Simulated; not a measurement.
Data:

InAs:
```
CELL_PARAMETERS angstrom
      0.00000     3.09323     3.09323
      3.09323     0.00000     3.09323
      3.09323     3.09323     0.00000
ATOMIC_POSITIONS crystal
  In 0.25000 0.25000 0.25000
  As 0.00000 0.00000 0.00000
```

This is the PBE-relaxed structure.

Task: All from the unnamed program at the PBE level (PAW), unless another level is named. Estimate the electronic character.

Result: no gap, with almost no states at the Fermi level (zero-gap or semimetallic).

Task: Give the formation energy from the elements (no fitted shifts).

Result: -23 kJ/mol of atoms.

Space group F-43m (zinc blende). The cell was relaxed with PBE under the symmetry of its start. The measured gap is 0.44 eV (E0, Γ; static lattice; as given in arXiv:2302.06325), which this level misses. The references are the lowest solids computed at this level, not always the standard phases. Scalar-relativistic: spin–orbit coupling is off unless named, which matters more the heavier the elements.

Potentials: the later of the program's two PAW sets.
